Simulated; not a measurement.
**C₄H₉ radical: single points with varied inputs**

Aim: run C₄H₉ radical under a spread of inputs, and see what each costs and gives.

The runs use an electronic-structure code, Gaussian basis; the settings change from run to run.

## (1) The molecule

An earlier PBE0-D4 in a triple-zeta def2 set relaxation fixed the geometry.

13 atoms, charge 0, spin multiplicity 2.

Atoms are counted from 1 here; the program's logs count them from 0.

Bond lengths: C1–C2 1.485 Å, C1–H5 1.094 Å, C1–H6 1.094 Å, C1–H7 1.104 Å, C2–C3 1.485 Å, C2–C4 1.485 Å, C3–H8 1.094 Å, C3–H9 1.104 Å, C3–H10 1.094 Å, C4–H11 1.104 Å, C4–H12 1.094 Å, C4–H13 1.094 Å. Angles: C2–C1–H5 111.8°, C2–C1–H6 111.8°, C2–C1–H7 111.7°, H5–C1–H6 108.3°, H5–C1–H7 106.5°, H6–C1–H7 106.5°, C1–C2–C3 118.7°, C1–C2–C4 118.7°, C3–C2–C4 118.7°, C2–C3–H8 111.8°, C2–C3–H9 111.7°, C2–C3–H10 111.8°, H8–C3–H9 106.5°, H8–C3–H10 108.3°, H9–C3–H10 106.5°, C2–C4–H11 111.7°, C2–C4–H12 111.8°, C2–C4–H13 111.8° and more.

## (2) r2SCANh/ANO-RCC-VTZP

Set apart from the defaults: restricted open-shell orbitals.

in.yaml

```yaml
crystal:
  periodic: [false, false, false]
  atoms:
    - {symbol: C, position_ang: [-0.985116, 1.085217, -0.139254]}
    - {symbol: C, position_ang: [-0.082532, -0.051717, 0.173724]}
    - {symbol: C, position_ang: [1.268164, 0.239172, 0.718005]}
    - {symbol: C, position_ang: [-0.312790, -1.352483, -0.504675]}
    - {symbol: H, position_ang: [-2.026799, 0.763607, -0.226539]}
    - {symbol: H, position_ang: [-0.929491, 1.868372, 0.622146]}
    - {symbol: H, position_ang: [-0.723346, 1.562684, -1.099242]}
    - {symbol: H, position_ang: [1.710458, -0.639515, 1.195975]}
    - {symbol: H, position_ang: [1.969887, 0.550826, -0.074795]}
    - {symbol: H, position_ang: [1.244187, 1.052704, 1.448579]}
    - {symbol: H, position_ang: [0.080706, -1.350972, -1.535829]}
    - {symbol: H, position_ang: [-1.378307, -1.587577, -0.579480]}
    - {symbol: H, position_ang: [0.185280, -2.175120, 0.016283]}
basis:
  gaussian: {orbitals: ANO-RCC-VTZP}
magnetization: {spin_polarized: false, initial_magnetization: 1}
hamiltonian: {xc: {name: r2SCANh}}
```

Launch:

```sh
$ dft run in.yaml --threads 4 --pin off --events-out ev --progress --plain --max-ram 10444MiB
```

Standard output:

```text
Functional definition: r2SCANh
  name "r2SCANh"
  cite "Bursch, Neugebauer, Ehlert & Grimme, J. Chem. Phys. 156, 134105 (2022) doi:10.1063/5.0086040"
  cite "Furness, Kaplan, Ning, Perdew & Sun, J. Phys. Chem. Lett. 11, 8208 (2020) doi:10.1021/acs.jpclett.0c02405"
  cite "Furness, Kaplan, Ning, Perdew & Sun, J. Phys. Chem. Lett. 11, 9248 (2020) doi:10.1021/acs.jpclett.0c03077"
  parent r2scan
  parameter a = 0.1
  parameter k0 = 0.174
  parameter k1 = 0.065
  parameter a1 = 4.9479
  exchange = (1 - a)*r2scan_x(k0 = k0, k1 = k1, a1 = a1) + a*exact_x
  correlation = r2scan_c
1379 factors; their error is unknown
mean field evaluation 1: about -4282.5265 eV, gradient 7.0e1 eV
mean field evaluation 2: about -4265.1013 eV, gradient 9.5e1 eV
mean field evaluation 4: about -4294.2125 eV, gradient 4.3e0 eV
mean field evaluation 8: about -4294.2902 eV, gradient 8.7e-2 eV
mean field evaluation 16: about -4294.2548 eV, gradient 3.2e-5 eV
mean field -4294.25477420 eV, -157.8109522016 hartree, gradient 3.2e-5 eV, S^2 0.750000; 0 other end points of the search recorded, 0 dependent functions left out
reference -4294.25480136 eV, -157.8109531997 hartree; 17, 16 occupied and 229, 230 virtual orbitals, 1379 factors
Total energy: -4294.25480136 eV, -157.8109531997 hartree
Relativity: scalar
```

Wall time 6.5 s (4 threads of Intel Xeon Platinum 8488C, shared host); peak memory 0.72 GiB.

## (3) PBE/pcseg-2

Options: D4 dispersion.

in.yaml, as its differences from that of step 2:

```diff
@@ -17,4 +17,5 @@
 basis:
-  gaussian: {orbitals: ANO-RCC-VTZP}
-magnetization: {spin_polarized: false, initial_magnetization: 1}
-hamiltonian: {xc: {name: r2SCANh}}
+  gaussian: {orbitals: pcseg-2}
+magnetization: {spin_polarized: true, initial_magnetization: 1}
+hamiltonian: {xc: {name: PBE}, dispersion: d4}
+output: {forces: true}
```

The command is unchanged.

Standard output:

```text
Functional definition: PBE
  name "PBE"
  cite "Perdew, Burke & Ernzerhof, Phys. Rev. Lett. 77, 3865 (1996) doi:10.1103/PhysRevLett.77.3865"
  parent pbe
  parameter kappa = 0.804
  parameter beta = 0.06672455060314922
  exchange = pbe_x(kappa = kappa, mu = beta*pi^2/3)
  correlation = pbe_c(beta = beta)
1108 factors; their error is unknown
mean field evaluation 1: about -4270.5607 eV, gradient 6.2e1 eV
mean field evaluation 2: about -4224.4836 eV, gradient 1.0e2 eV
mean field evaluation 4: about -4288.8682 eV, gradient 8.4e0 eV
mean field evaluation 8: about -4289.1826 eV, gradient 9.1e-2 eV
mean field evaluation 16: about -4289.1158 eV, gradient 2.2e-4 eV
mean field -4289.11577326 eV, -157.6220974000 hartree, gradient 1.5e-5 eV, S^2 0.753474; 0 other end points of the search recorded, 0 dependent functions left out
the calculation of the forces begins
reference -4289.11583140 eV, -157.6220995367 hartree; 17, 16 occupied and 229, 230 virtual orbitals, 1108 factors
Total energy: -4289.32421758 eV, -157.6297575875 hartree
Atom 0 at    -0.985116     1.085217    -0.139254 Å, force     0.020124    -0.082122     0.080855 eV/Å
Atom 1 at    -0.082532    -0.051717     0.173724 Å, force    -0.009415    -0.005408     0.019266 eV/Å
Atom 2 at     1.268164     0.239172     0.718005 Å, force    -0.106904    -0.034168     0.032631 eV/Å
Atom 3 at    -0.312790    -1.352483    -0.504675 Å, force    -0.018168     0.054963     0.101090 eV/Å
Atom 4 at    -2.026799     0.763607    -0.226539 Å, force    -0.210558    -0.051325    -0.033647 eV/Å
Atom 5 at    -0.929491     1.868372     0.622146 Å, force     0.010193     0.170881     0.137083 eV/Å
Atom 6 at    -0.723346     1.562684    -1.099242 Å, force     0.043510     0.121326    -0.214207 eV/Å
Atom 7 at     1.710458    -0.639515     1.195975 Å, force     0.106903    -0.170495     0.087227 eV/Å
Atom 8 at     1.969887     0.550826    -0.074795 Å, force     0.173493     0.072369    -0.164742 eV/Å
Atom 9 at     1.244187     1.052704     1.448579 Å, force     0.013124     0.169921     0.138015 eV/Å
Atom 10 at     0.080706    -1.350972    -1.535829 Å, force     0.082159    -0.019396    -0.234617 eV/Å
Atom 11 at    -1.378307    -1.587577    -0.579480 Å, force    -0.209039    -0.054315    -0.034261 eV/Å
Atom 12 at     0.185280    -2.175120     0.016283 Å, force     0.104580    -0.172231     0.085308 eV/Å
Dipole moment:     0.016923     0.009879    -0.034728 e Å
```

Wall time 2.3 s (4 threads of Intel Xeon Platinum 8488C, shared host); peak memory 0.35 GiB.

Largest force 0.250 eV/Å, dipole 0.19 D, ⟨S²⟩ 0.753.

## (4) rPW86-PBE/def2-SVP

This run has restricted open-shell orbitals, a grid of angular degree 11, the search for lower states set to light.

in.yaml, as its differences from that of step 3:

```diff
@@ -17,5 +17,6 @@
 basis:
-  gaussian: {orbitals: pcseg-2}
-magnetization: {spin_polarized: true, initial_magnetization: 1}
-hamiltonian: {xc: {name: PBE}, dispersion: d4}
+  gaussian: {orbitals: def2-SVP, final_grid: {core_spheres: 5, valence_spheres: 4, degree: 11}}
+magnetization: {spin_polarized: false, initial_magnetization: 1}
+hamiltonian: {xc: {name: rPW86-PBE}}
+scf: {lower_state_search: light}
 output: {forces: true}
```

Same command.

Standard output:

```text
Functional definition: rPW86-PBE
  name "rPW86-PBE"
  cite "Murray, Lee & Langreth, J. Chem. Theory Comput. 5, 2754 (2009) doi:10.1021/ct900365q"
  cite "Perdew, Burke & Ernzerhof, Phys. Rev. Lett. 77, 3865 (1996) doi:10.1103/PhysRevLett.77.3865"
  parent pbe
  exchange = rpw86_x
  correlation = pbe_c
1154 factors; their error is unknown
mean field evaluation 1: about -4286.6119 eV, gradient 7.2e1 eV
mean field evaluation 2: about -4268.0206 eV, gradient 1.1e2 eV
mean field evaluation 4: about -4300.4591 eV, gradient 6.6e0 eV
mean field evaluation 8: about -4300.6016 eV, gradient 1.0e-1 eV
mean field evaluation 16: about -4300.5510 eV, gradient 2.5e-4 eV
mean field -4300.55098666 eV, -158.0423337415 hartree, gradient 3.0e-5 eV, S^2 0.750000; 0 other end points of the search recorded, 0 dependent functions left out
the calculation of the forces begins
reference -4300.55100950 eV, -158.0423345808 hartree; 17, 16 occupied and 84, 85 virtual orbitals, 1154 factors
Total energy: -4300.55100950 eV, -158.0423345808 hartree
Atom 0 at    -0.985116     1.085217    -0.139254 Å, force     0.217958    -0.280549     0.083373 eV/Å
Atom 1 at    -0.082532    -0.051717     0.173724 Å, force     0.124114    -0.171902     0.063311 eV/Å
Atom 2 at     1.268164     0.239172     0.718005 Å, force    -0.284841    -0.074356    -0.077767 eV/Å
Atom 3 at    -0.312790    -1.352483    -0.504675 Å, force     0.036549     0.249084     0.170602 eV/Å
Atom 4 at    -2.026799     0.763607    -0.226539 Å, force    -0.572443    -0.067441    -0.056896 eV/Å
Atom 5 at    -0.929491     1.868372     0.622146 Å, force    -0.048380     0.460112     0.348433 eV/Å
Atom 6 at    -0.723346     1.562684    -1.099242 Å, force     0.056310     0.310877    -0.477502 eV/Å
Atom 7 at     1.710458    -0.639515     1.195975 Å, force     0.328432    -0.352271     0.293825 eV/Å
Atom 8 at     1.969887     0.550826    -0.074795 Å, force     0.324874     0.143852    -0.353309 eV/Å
Atom 9 at     1.244187     1.052704     1.448579 Å, force    -0.008005     0.408155     0.349655 eV/Å
Atom 10 at     0.080706    -1.350972    -1.535829 Å, force     0.174115    -0.007731    -0.469105 eV/Å
Atom 11 at    -1.378307    -1.587577    -0.579480 Å, force    -0.522872    -0.110935    -0.049079 eV/Å
Atom 12 at     0.185280    -2.175120     0.016283 Å, force     0.174190    -0.506895     0.174459 eV/Å
Dipole moment:     0.022659     0.009030    -0.041043 e Å
```

Wall time 0.65 s (4 threads of Intel Xeon Platinum 8488C, shared host).

Largest force 0.579 eV/Å, dipole 0.23 D.

## (5) PBEsol/aug-cc-pVDZ

Set apart from the defaults: the search for lower states set to off.

in.yaml, as its differences from that of step 4:

```diff
@@ -17,6 +17,6 @@
 basis:
-  gaussian: {orbitals: def2-SVP, final_grid: {core_spheres: 5, valence_spheres: 4, degree: 11}}
-magnetization: {spin_polarized: false, initial_magnetization: 1}
-hamiltonian: {xc: {name: rPW86-PBE}}
-scf: {lower_state_search: light}
+  gaussian: {orbitals: aug-cc-pVDZ}
+magnetization: {spin_polarized: true, initial_magnetization: 1}
+hamiltonian: {xc: {name: PBEsol}}
+scf: {lower_state_search: off}
 output: {forces: true}
```

Launched as before.

Standard output:

```text
Functional definition: PBEsol
  name "PBEsol"
  cite "Perdew et al., Phys. Rev. Lett. 100, 136406 (2008) doi:10.1103/PhysRevLett.100.136406"
  cite "Perdew, Burke & Ernzerhof, Phys. Rev. Lett. 77, 3865 (1996) doi:10.1103/PhysRevLett.77.3865"
  parent pbesol
  exchange = pbesol_x
  correlation = pbesol_c
these checks for a lower state are left out or cut short: stability, starts, cluster_reference, orbital_swaps, neighbouring_geometries, increment
1518 factors; their error is unknown
mean field evaluation 1: about -4249.1211 eV, gradient 6.1e1 eV
mean field evaluation 2: about -4181.4642 eV, gradient 1.2e2 eV
mean field evaluation 4: about -4268.0316 eV, gradient 1.0e1 eV
mean field evaluation 8: about -4268.5210 eV, gradient 7.9e-2 eV
mean field evaluation 16: about -4268.4816 eV, gradient 1.1e-3 eV
mean field -4268.48155153 eV, -156.8638037380 hartree, gradient 5.1e-6 eV, S^2 0.752958; 0 other end points of the search recorded, 0 dependent functions left out
the calculation of the forces begins
reference -4268.48167707 eV, -156.8638083516 hartree; 17, 16 occupied and 156, 157 virtual orbitals, 1518 factors
Total energy: -4268.48167707 eV, -156.8638083516 hartree
Atom 0 at    -0.985116     1.085217    -0.139254 Å, force     0.252039    -0.368423     0.153688 eV/Å
Atom 1 at    -0.082532    -0.051717     0.173724 Å, force    -0.012335    -0.006985     0.025105 eV/Å
Atom 2 at     1.268164     0.239172     0.718005 Å, force    -0.446086    -0.106094    -0.111833 eV/Å
Atom 3 at    -0.312790    -1.352483    -0.504675 Å, force     0.043392     0.386456     0.266533 eV/Å
Atom 4 at    -2.026799     0.763607    -0.226539 Å, force    -0.524112    -0.160570    -0.061828 eV/Å
Atom 5 at    -0.929491     1.868372     0.622146 Å, force     0.037654     0.404969     0.372652 eV/Å
Atom 6 at    -0.723346     1.562684    -1.099242 Å, force     0.125671     0.253009    -0.491852 eV/Å
Atom 7 at     1.710458    -0.639515     1.195975 Å, force     0.233899    -0.445074     0.226825 eV/Å
Atom 8 at     1.969887     0.550826    -0.074795 Å, force     0.369142     0.161250    -0.399229 eV/Å
Atom 9 at     1.244187     1.052704     1.448579 Å, force    -0.004812     0.421133     0.356193 eV/Å
Atom 10 at     0.080706    -1.350972    -1.535829 Å, force     0.198284    -0.010509    -0.530554 eV/Å
Atom 11 at    -1.378307    -1.587577    -0.579480 Å, force    -0.536099    -0.114357    -0.055139 eV/Å
Atom 12 at     0.185280    -2.175120     0.016283 Å, force     0.263363    -0.414804     0.249441 eV/Å
Dipole moment:     0.017811     0.010399    -0.036553 e Å
Checks for a lower state left out: stability, starts, cluster_reference, orbital_swaps, neighbouring_geometries, increment
```

Run time: 1.5 s. Hardware: 4 threads of Intel Xeon Platinum 8488C, shared host; peak memory 0.25 GiB.

Largest force 0.567 eV/Å, dipole 0.20 D, ⟨S²⟩ 0.753.

## (6) CAM-B3LYP/aug-pcseg-2

This run has coordinates scaled by 1.12, D3(BJ) dispersion.

in.yaml

```yaml
crystal:
  periodic: [false, false, false]
  atoms:
    - {symbol: C, position_ang: [-1.103330, 1.215443, -0.155965]}
    - {symbol: C, position_ang: [-0.092436, -0.057923, 0.194571]}
    - {symbol: C, position_ang: [1.420343, 0.267873, 0.804165]}
    - {symbol: C, position_ang: [-0.350324, -1.514781, -0.565236]}
    - {symbol: H, position_ang: [-2.270015, 0.855240, -0.253724]}
    - {symbol: H, position_ang: [-1.041030, 2.092577, 0.696804]}
    - {symbol: H, position_ang: [-0.810148, 1.750206, -1.231151]}
    - {symbol: H, position_ang: [1.915713, -0.716257, 1.339492]}
    - {symbol: H, position_ang: [2.206273, 0.616926, -0.083770]}
    - {symbol: H, position_ang: [1.393489, 1.179028, 1.622408]}
    - {symbol: H, position_ang: [0.090391, -1.513088, -1.720128]}
    - {symbol: H, position_ang: [-1.543704, -1.778086, -0.649018]}
    - {symbol: H, position_ang: [0.207513, -2.436135, 0.018237]}
basis:
  gaussian: {orbitals: aug-pcseg-2}
magnetization: {spin_polarized: true, initial_magnetization: 1}
hamiltonian: {xc: {name: CAM-B3LYP}, dispersion: d3bj}
output: {forces: true}
```

Launched as before.

Standard output:

```text
Functional definition: CAM-B3LYP
  name "CAM-B3LYP"
  cite "Yanai, Tew & Handy, Chem. Phys. Lett. 393, 51 (2004) doi:10.1016/j.cplett.2004.06.011"
  cite "Iikura, Tsuneda, Yanai & Hirao, J. Chem. Phys. 115, 3540 (2001) doi:10.1063/1.1383587"
  cite "Becke, Phys. Rev. A 38, 3098 (1988) doi:10.1103/PhysRevA.38.3098"
  cite "Lee, Yang & Parr, Phys. Rev. B 37, 785 (1988) doi:10.1103/PhysRevB.37.785"
  cite "Vosko, Wilk & Nusair, Can. J. Phys. 58, 1200 (1980) doi:10.1139/p80-159"
  parameter alpha = 0.19
  parameter beta = 0.46
  parameter omega = 0.33/bohr
  parameter ac = 0.81
  # Exact exchange under (alpha + beta erf(omega r))/r, Becke's under what is left of 1/r.
  exchange = (1 - alpha - beta)*b88_x + beta*b88_x_sr(omega) + alpha*exact_x + beta*exact_x_lr(omega)
  correlation = (1 - ac)*vwn5_c + ac*lyp_c
1367 factors; their error is unknown
764 factors; integrals over basis functions are off by at most 2.5e-5 eV
mean field evaluation 1: about -4282.8514 eV, gradient 3.5e1 eV
mean field evaluation 2: about -4283.1403 eV, gradient 3.4e1 eV
mean field evaluation 4: about -4289.4388 eV, gradient 1.4e0 eV
mean field evaluation 8: about -4289.4063 eV, gradient 4.2e-1 eV
mean field evaluation 16: about -4289.4070 eV, gradient 5.0e-5 eV
mean field -4289.40695487 eV, -157.6327981271 hartree, gradient 5.0e-5 eV, S^2 0.756798; 0 other end points of the search recorded, 0 dependent functions left out
the calculation of the forces begins
reference -4289.40712847 eV, -157.6328045069 hartree; 17, 16 occupied and 374, 375 virtual orbitals, 1367 factors
Total energy: -4289.56075323 eV, -157.6384501126 hartree
Atom 0 at    -1.103330     1.215443    -0.155965 Å, force     0.054171     0.089843    -0.187018 eV/Å
Atom 1 at    -0.092436    -0.057923     0.194571 Å, force     0.423532     0.246808    -0.868909 eV/Å
Atom 2 at     1.420343     0.267873     0.804165 Å, force     0.133152     0.060168    -0.157141 eV/Å
Atom 3 at    -0.350324    -1.514781    -0.565236 Å, force     0.077698     0.004505    -0.200014 eV/Å
Atom 4 at    -2.270015     0.855240    -0.253724 Å, force     3.121799     0.827362     0.312759 eV/Å
Atom 5 at    -1.041030     2.092577     0.696804 Å, force    -0.091791    -2.408106    -2.172720 eV/Å
Atom 6 at    -0.810148     1.750206    -1.231151 Å, force    -0.678120    -1.450455     2.764862 eV/Å
Atom 7 at     1.915713    -0.716257     1.339492 Å, force    -1.435600     2.538120    -1.423092 eV/Å
Atom 8 at     2.206273     0.616926    -0.083770 Å, force    -2.107062    -0.912039     2.221821 eV/Å
Atom 9 at     1.393489     1.179028     1.622408 Å, force    -0.069972    -2.417654    -2.162870 eV/Å
Atom 10 at     0.090391    -1.513088    -1.720128 Å, force    -1.105978     0.095349     2.996286 eV/Å
Atom 11 at    -1.543704    -1.778086    -0.649018 Å, force     3.128840     0.802611     0.310418 eV/Å
Atom 12 at     0.207513    -2.436135     0.018237 Å, force    -1.450669     2.523488    -1.434382 eV/Å
Dipole moment:     0.021422     0.012506    -0.043967 e Å
```

Run time: 12 s. Hardware: 4 threads of Intel Xeon Platinum 8488C, shared host; peak memory 2.2 GiB.

Largest force 3.245 eV/Å, dipole 0.24 D, ⟨S²⟩ 0.757.

## (7) rPW86-PBE/x2c-TZVPPall

Set apart from the defaults: multiplicity 4, a grid of angular degree 47, D3(BJ) dispersion, high accuracy, the search for lower states set to light.

in.yaml

```yaml
crystal:
  periodic: [false, false, false]
  atoms:
    - {symbol: C, position_ang: [-0.985116, 1.085217, -0.139254]}
    - {symbol: C, position_ang: [-0.082532, -0.051717, 0.173724]}
    - {symbol: C, position_ang: [1.268164, 0.239172, 0.718005]}
    - {symbol: C, position_ang: [-0.312790, -1.352483, -0.504675]}
    - {symbol: H, position_ang: [-2.026799, 0.763607, -0.226539]}
    - {symbol: H, position_ang: [-0.929491, 1.868372, 0.622146]}
    - {symbol: H, position_ang: [-0.723346, 1.562684, -1.099242]}
    - {symbol: H, position_ang: [1.710458, -0.639515, 1.195975]}
    - {symbol: H, position_ang: [1.969887, 0.550826, -0.074795]}
    - {symbol: H, position_ang: [1.244187, 1.052704, 1.448579]}
    - {symbol: H, position_ang: [0.080706, -1.350972, -1.535829]}
    - {symbol: H, position_ang: [-1.378307, -1.587577, -0.579480]}
    - {symbol: H, position_ang: [0.185280, -2.175120, 0.016283]}
basis:
  gaussian: {orbitals: x2c-TZVPPall, final_grid: {core_spheres: 20, valence_spheres: 16, degree: 47}}
magnetization: {spin_polarized: true, initial_magnetization: 3}
hamiltonian: {xc: {name: rPW86-PBE}, dispersion: d3bj}
accuracy: high
scf: {lower_state_search: light}
output: {forces: true}
```

Launched as before.

Standard output:

```text
Functional definition: rPW86-PBE
  name "rPW86-PBE"
  cite "Murray, Lee & Langreth, J. Chem. Theory Comput. 5, 2754 (2009) doi:10.1021/ct900365q"
  cite "Perdew, Burke & Ernzerhof, Phys. Rev. Lett. 77, 3865 (1996) doi:10.1103/PhysRevLett.77.3865"
  parent pbe
  exchange = rpw86_x
  correlation = pbe_c
4559 factors; integrals over basis functions are off by at most 7.5e-9 eV
mean field evaluation 1: about -4282.6256 eV, gradient 5.7e1 eV
mean field evaluation 2: about -4257.4530 eV, gradient 8.6e1 eV
mean field evaluation 4: about -4296.2246 eV, gradient 1.9e1 eV
mean field evaluation 8: about -4298.5859 eV, gradient 3.6e0 eV
mean field evaluation 16: about -4298.6487 eV, gradient 4.1e-1 eV
mean field evaluation 32: about -4296.6727 eV, gradient 1.2e1 eV
mean field evaluation 64: about -4298.6510 eV, gradient 2.7e-7 eV
mean field evaluation 96: about -4298.6424 eV, gradient 2.9e-1 eV
mean field evaluation 128: about -4298.6404 eV, gradient 1.8e-1 eV
mean field evaluation 160: about -4298.5602 eV, gradient 4.0e0 eV
mean field evaluation 192: about -4298.2505 eV, gradient 2.3e0 eV
mean field -4298.65099640 eV, -157.9725103874 hartree, gradient 7.3e-8 eV, S^2 3.754817; 20 other end points of the search recorded, 0 dependent functions left out
the calculation of the forces begins
reference -4298.65101255 eV, -157.9725109808 hartree; 18, 15 occupied and 232, 235 virtual orbitals, 4559 factors
Total energy: -4298.88176060 eV, -157.9809908152 hartree
Relativity: scalar
Atom 0 at    -0.985116     1.085217    -0.139254 Å, force    -1.906841     2.745714    -1.106175 eV/Å
Atom 1 at    -0.082532    -0.051717     0.173724 Å, force     3.231426    -4.080487     1.127698 eV/Å
Atom 2 at     1.268164     0.239172     0.718005 Å, force    -0.591695     2.293637    -1.112396 eV/Å
Atom 3 at    -0.312790    -1.352483    -0.504675 Å, force    -1.246782     1.634930    -1.619368 eV/Å
Atom 4 at    -2.026799     0.763607    -0.226539 Å, force    -0.307672    -0.822991     0.076310 eV/Å
Atom 5 at    -0.929491     1.868372     0.622146 Å, force     0.516960     0.007608     0.713773 eV/Å
Atom 6 at    -0.723346     1.562684    -1.099242 Å, force     0.501932    -0.248123    -0.325831 eV/Å
Atom 7 at     1.710458    -0.639515     1.195975 Å, force    -0.226621    -1.214470     0.853601 eV/Å
Atom 8 at     1.969887     0.550826    -0.074795 Å, force    -0.093921     0.200202    -0.368380 eV/Å
Atom 9 at     1.244187     1.052704     1.448579 Å, force     0.303771     0.331948     0.700768 eV/Å
Atom 10 at     0.080706    -1.350972    -1.535829 Å, force     0.041643     0.336517    -0.262804 eV/Å
Atom 11 at    -1.378307    -1.587577    -0.579480 Å, force    -0.599657    -0.578041     0.002309 eV/Å
Atom 12 at     0.185280    -2.175120     0.016283 Å, force     0.377455    -0.606444     1.320495 eV/Å
Dipole moment:    -0.028687     0.018303     0.013355 e Å
```

Run time: 62 s. Hardware: 4 threads of Intel Xeon Platinum 8488C, shared host; peak memory 2.1 GiB.

Largest force 5.326 eV/Å, dipole 0.18 D, ⟨S²⟩ 3.755.

(Continued in part 2 of 2.)
